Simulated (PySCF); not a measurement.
**`Oc1ccccc1`: ΔSCF against reference XPS values**

Measured values to reproduce (core binding energies): C 1s of C5 290.20 eV [1]; C 1s of C3/C7 290.20 eV [1]; C 1s of C4/C6 290.60 eV [1]; C 1s of C2 292.00 eV [1]; C 1s of C2 292.02 eV [2]; O 1s of O1 539.20 eV [2]. Sources and the comparison follow the method.

Compound: C₆H₆O.
SMILES with atom numbers: `[OH:1][c:2]1[cH:3][cH:4][cH:5][cH:6][cH:7]1`

Theory: delta-SCF UKS SCAN, pcX-2 on the ionised atom, pcseg-1 elsewhere, spin-free X2C (PySCF 2.14.0). These are vertical core ionisation energies against the vacuum level, from separate self-consistent calculations with and without the core hole.

```json
{"atom": "C5", "environment": "aromatic CH carbon", "level": "C 1s", "this calculation (eV)": "290.00", "reference (eV)": "290.20", "difference (eV)": "-0.20", "source": "[1]"}
{"atom": "C3/C7", "environment": "aromatic CH carbon", "level": "C 1s", "this calculation (eV)": "290.08", "reference (eV)": "290.20", "difference (eV)": "-0.12", "source": "[1]"}
{"atom": "C4/C6", "environment": "aromatic CH carbon", "level": "C 1s", "this calculation (eV)": "290.30", "reference (eV)": "290.60", "difference (eV)": "-0.30", "source": "[1]"}
{"atom": "C2", "environment": "aromatic carbon bearing oxygen", "level": "C 1s", "this calculation (eV)": "292.01", "reference (eV)": "292.00", "difference (eV)": "+0.01", "source": "[1]"}
{"atom": "C2", "environment": "aromatic carbon bearing oxygen", "level": "C 1s", "this calculation (eV)": "292.01", "reference (eV)": "292.02", "difference (eV)": "-0.01", "source": "[2]"}
{"atom": "O1", "environment": "phenol-type oxygen", "level": "O 1s", "this calculation (eV)": "539.41", "reference (eV)": "539.20", "difference (eV)": "+0.21", "source": "[2]"}
```

[1] measured, gas; Chong, Molecules 2021, 26, 1947 (electron spectra of vapor-phase indole and four azaindoles)
[2] measured, gas; Abu-samha, Wang, Carroll, Saethre, Boerve, Phys. Chem. Chem. Phys. 2026 (oxygen 1s photoelectron spectroscopy of gaseous alcohols) Note: vertical.

Task: How far is it from the measured entries?

Result: Over the 6 different measured values (5 distinct lines) the mean signed difference is -0.07 eV, the mean unsigned one 0.14 eV and the largest 0.30 eV. The calculation is vertical and has no vibrational structure, and measured positions depend on the energy calibration.

The listed C 1s values span 2.01 eV, from C5 (bonded to 2 C (aromatic in the SMILES) and H) to C2 (bonded to O and 2 C (aromatic in the SMILES)). The widest gap between neighbouring values is 1.71 eV, between 290.30 and 292.01 eV. Summing the Pauling electronegativity differences to the bonded atoms, each weighted by its formal bond order, gives -0.35 for the lowest site and +0.89 for the highest; no listed site has a larger sum than the highest.

Topologically equivalent atoms share the value of their first member; where this conformer doesn't relate them by symmetry, their own values could differ. The unrestricted hole states depart most from a pure doublet (⟨S²⟩ = 0.75; over 0.85 named) for C 1s of C2 (0.87), which makes this value less certain. One conformer (not necessarily the lowest) at the PBE0-D3(BJ)/def2-SVP geometry, without solvent, vibrations or thermal averaging.

Conformer computed: `[OH:1][c:2]1[cH:3][cH:4][cH:5][cH:6][cH:7]1`: H–O1–C2–C3 180°.

Time and hardware: the PySCF run behind this (13 atoms in its input) took 36 s (wall time) on one thread (processor not recorded).
